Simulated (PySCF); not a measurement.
# Butanenitrile (C₄H₇N): electronic excitations at several levels of theory, part 2 of 2

PySCF 2.14.0. Atoms count from 0. The steps go on from the part before.

## Step 9: Ultraviolet spectrum: PBE0/def2-TZVPD

What the job is given:

```
{"job": {"kind": "uv", "xc": "PBE0", "basis": "def2-TZVPD"}, "charge": 0, "multiplicity": 1}
C     -1.515198    -0.497129    -0.184645
C     -0.055516    -0.569035     0.228841
C      0.680992     0.746392    -0.036629
C      2.083830     0.710487     0.356986
N      3.196178     0.660660     0.672234
H     -2.027817    -1.451488     0.004527
H     -2.052583     0.285768     0.373972
H     -1.619000    -0.269736    -1.257536
H      0.456554    -1.381124    -0.312132
H      0.026506    -0.815317     1.299781
H      0.194936     1.574599     0.506345
H      0.631126     1.005913    -1.107598
```

Method: TDDFT PBE0/def2-TZVPD, vertical, gas phase, core orbitals frozen in the response.

What it wrote:

```text
coarse grid: 9752 points
cycle   1  E = -211.1556100873  dE =  3.720e-01  |g| = 4.644e-01  |ddm| = 3.202e+00
cycle   2  E = -211.0178070790  dE =  1.378e-01  |g| = 9.287e-01  |ddm| = 1.580e+00
cycle   3  E = -211.2053043906  dE = -1.875e-01  |g| = 1.399e-01  |ddm| = 7.417e-01
cycle   4  E = -211.2096072477  dE = -4.303e-03  |g| = 4.062e-02  |ddm| = 1.669e-01
cycle   5  E = -211.2099794602  dE = -3.722e-04  |g| = 9.523e-03  |ddm| = 5.258e-02
cycle   6  E = -211.2100020630  dE = -2.260e-05  |g| = 1.122e-03  |ddm| = 1.357e-02
cycle   7  E = -211.2100023287  dE = -2.657e-07  |g| = 3.664e-04  |ddm| = 2.600e-03
final grid: 93432 points
cycle   8  E = -211.1980876207  dE = -5.532e-05  |g| = 6.376e-03  |ddm| = 2.496e-01
cycle   9  E = -211.1980860989  dE =  1.522e-06  |g| = 6.749e-03  |ddm| = 1.612e-02
cycle  10  E = -211.1980973754  dE = -1.128e-05  |g| = 6.092e-04  |ddm| = 7.943e-03
cycle  11  E = -211.1980974553  dE = -7.994e-08  |g| = 2.457e-04  |ddm| = 1.040e-03
cycle  12  E = -211.1980974618  dE = -6.489e-09  |g| = 1.811e-04  |ddm| = 3.176e-04
cycle  13  E = -211.1980974687  dE = -6.907e-09  |g| = 2.241e-05  |ddm| = 1.308e-04
cycle  14  E = -211.1980974688  dE = -1.051e-10  |g| = 4.752e-06  |ddm| = 3.503e-05
converged SCF energy = -211.1980974688

Static polarisability (au): isotropic 54.611, principal 44.844 47.992 70.999

Singlet excitations
state   eV       nm        f      main configurations
  1   7.6344    162.4   0.00000   H-1->L+4 0.26, H->L+3 0.22, H-1->L 0.21
  2   7.9438    156.1   0.00964   H->L 0.38, H-1->L+3 0.28, H->L+4 0.11
  3   7.9844    155.3   0.00039   H->L+3 0.57, H-1->L 0.20
  4   8.2908    149.5   0.00373   H-1->L 0.48, H-1->L+4 0.34
  5   8.2983    149.4   0.00276   H->L 0.52, H->L+4 0.24, H-1->L+3 0.13
  6   8.7989    140.9   0.00950   H-2->L 0.84, H-1->L+1 0.10
  7   8.9569    138.4   0.01002   H->L+1 0.77
  8   9.0320    137.3   0.00535   H-3->L 0.66, H-3->L+4 0.10, H-3->L+2 0.10
  9   9.0449    137.1   0.00803   H-1->L+1 0.72, H-2->L 0.11
 10   9.1332    135.8   0.05409   H->L+2 0.64, H->L+4 0.28

Triplet excitations (Tamm-Dancoff, eV): 6.2407 6.8053 6.8151 7.6672
```

Run time: 35 s. Hardware: 1 thread, shared host.

In short: HOMO -9.24 eV, LUMO -0.02 eV; lowest singlet 7.63 eV.

## Step 10: Excited states and response: PBE0/6-31+G*

Settings changed since step 9:

```diff
@@ -1,2 +1,2 @@
-{"job": {"kind": "uv", "xc": "PBE0", "basis": "def2-TZVPD"}, "charge": 0, "multiplicity": 1}
+{"job": {"kind": "uv", "xc": "PBE0", "basis": "6-31+G*"}, "charge": 0, "multiplicity": 1}
 C     -1.515198    -0.497129    -0.184645
```

Method: TDDFT PBE0/6-31+G*, vertical, gas phase, core orbitals frozen in the response.

What it wrote:

```text
coarse grid: 9752 points
cycle   1  E = -211.1167076260  dE =  3.913e-01  |g| = 4.403e-01  |ddm| = 3.816e+00
cycle   2  E = -210.9869669627  dE =  1.297e-01  |g| = 8.872e-01  |ddm| = 1.415e+00
cycle   3  E = -211.1640499274  dE = -1.771e-01  |g| = 1.289e-01  |ddm| = 8.000e-01
cycle   4  E = -211.1679987120  dE = -3.949e-03  |g| = 3.249e-02  |ddm| = 2.210e-01
cycle   5  E = -211.1682426111  dE = -2.439e-04  |g| = 7.623e-03  |ddm| = 5.374e-02
cycle   6  E = -211.1682585294  dE = -1.592e-05  |g| = 8.460e-04  |ddm| = 1.509e-02
cycle   7  E = -211.1682586819  dE = -1.525e-07  |g| = 3.039e-04  |ddm| = 1.401e-03
final grid: 93432 points
cycle   8  E = -211.1246584047  dE = -2.078e-05  |g| = 6.443e-03  |ddm| = 5.744e-02
cycle   9  E = -211.1246572172  dE =  1.188e-06  |g| = 6.931e-03  |ddm| = 2.251e-02
cycle  10  E = -211.1246698329  dE = -1.262e-05  |g| = 5.272e-04  |ddm| = 1.178e-02
cycle  11  E = -211.1246699053  dE = -7.237e-08  |g| = 1.308e-04  |ddm| = 1.054e-03
cycle  12  E = -211.1246699059  dE = -5.673e-10  |g| = 1.246e-04  |ddm| = 2.119e-04
cycle  13  E = -211.1246699092  dE = -3.376e-09  |g| = 1.770e-05  |ddm| = 1.108e-04
cycle  14  E = -211.1246699093  dE = -6.816e-11  |g| = 4.209e-06  |ddm| = 2.225e-05
converged SCF energy = -211.1246699093

Static polarisability (au): isotropic 49.710, principal 40.190 42.868 66.072

Singlet excitations
state   eV       nm        f      main configurations
  1   7.6867    161.3   0.00000   H-1->L+2 0.26, H-1->L 0.20, H-1->L+4 0.19
  2   8.0409    154.2   0.01470   H->L 0.33, H-1->L+3 0.20, H-1->L+5 0.15
  3   8.0868    153.3   0.00035   H->L+3 0.39, H->L+5 0.28, H-1->L 0.16
  4   8.4018    147.6   0.00847   H-1->L 0.53, H-1->L+4 0.18, H-1->L+2 0.17
  5   8.4138    147.4   0.00363   H->L 0.56, H->L+4 0.15, H->L+2 0.12
  6   8.9555    138.4   0.00761   H-2->L 0.71, H-1->L+1 0.22
  7   9.0252    137.4   0.01459   H->L+1 0.78
  8   9.1324    135.8   0.01184   H-3->L 0.62, H-3->L+2 0.18, H-3->L+4 0.08
  9   9.1621    135.3   0.02107   H-1->L+1 0.39, H-1->L+4 0.21, H-2->L 0.18
 10   9.1669    135.3   0.03437   H->L+4 0.45, H->L+2 0.43

Triplet excitations (Tamm-Dancoff, eV): 6.2703 6.8617 6.8733 7.7346
```

Wall time 9.4 s (1 thread, shared host).

This run: HOMO -9.25 eV, LUMO 0.15 eV; lowest singlet 7.69 eV.

## Step 11: Comparing the runs: electronic excitations

Excitations and ground-state properties, with basis size and wall time:

```csv
run,lowest singlet (eV),brightest (eV),f,gap (eV),α (Å³),μ (D),functions,time
wB97X-D/def2-SVPD,7.72,10.17,0.076,13.21,7.89,4.31,156,2.3 min
LC-wPBE/def2-SVPD,7.76,10.64,0.127,14.29,7.68,4.28,156,1.8 min
PBE0/6-31G*,7.76,10.08,0.080,10.23,6.61,4.07,84,6 s
PBE0/def2-SVP,7.78,10.04,0.027,10.11,6.76,4.04,105,7.9 s
PBE0/def2-TZVP,7.68,9.71,0.024,9.76,7.68,4.26,197,20 s
PBE0/aug-cc-pVDZ,7.62,8.74,0.029,8.92,8.10,4.30,178,24 s
PBE0/def2-TZVPD,7.63,9.13,0.054,9.22,8.09,4.30,248,35 s
PBE0/6-31+G*,7.69,9.17,0.034,9.40,7.37,4.29,104,9.4 s
```

Measured dipole: 4.07 D (gas; NIST CCCBDB Release 22 (SRD 101), experimental dipoles).

Measured polarisability: 8.40 Å³ (gas; NIST CCCBDB Release 22 (SRD 101), experimental polarizabilities).

## Step 12: What came out

What follows sums up all 2 parts.

```
                                quantity                          value
                             point group                             Cs
    rotational constants (main isotopes)          24.05, 2.26, 2.15 GHz
      lowest singlet (wB97X-D/def2-SVPD)    7.72 eV (161 nm), f = 0.000
brightest single state of those computed  state 10, 10.17 eV, f = 0.076
                          lowest triplet                        6.42 eV
       vertical ionisation energy (ΔSCF)                       11.74 eV
             range of the lowest singlet                7.62 to 7.78 eV
```

In words: Single values in the summary come from the first run of each kind that ended normally (wB97X-D/def2-SVPD), which need not be the best level. The optimisation took 7 steps and gained 0.019 eV; among the close pairs (by a distance rule), C2–C3 changed most, from 1.469 to 1.457 Å. No frequency check was run at this level, so the end point may be a saddle. The lowest singlet, at 7.72 eV, is HOMO−1→LUMO+3 0.28, HOMO→LUMO+2 0.23 and is dark; of the 10 states computed, the strongest absorption comes from state 10 at 10.17 eV (the last computed, so partners may be missing). The lowest triplet lies 1.31 eV below the lowest singlet (triplets in Tamm-Dancoff, singlets in full TDDFT). ΔSCF puts the ionisation energy at 11.74 eV, 0.52 eV above −ε(HOMO). The dipole moment, 4.31 D, compares with 4.07 D measured (one conformer here). The lowest singlet runs from 7.62 eV (PBE0/aug-cc-pVDZ) to 7.78 eV (PBE0/def2-SVP), while the orbital gap spans 8.92 to 14.29 eV. The lowest state need not be the same one in every run. The runs solved for a few states only, so the brightest column depends on that window. For the measured dipole, PBE0/6-31G* misses least (0.00 D, 6 s) and wB97X-D/def2-SVPD most (0.24 D, 2.3 min). For the measured polarisability, PBE0/aug-cc-pVDZ misses least (0.30 Å³, 24 s) and PBE0/6-31G* most (1.79 Å³, 6 s). One molecule ranks no method: errors cancel, and vibration and temperature are missing from all runs.
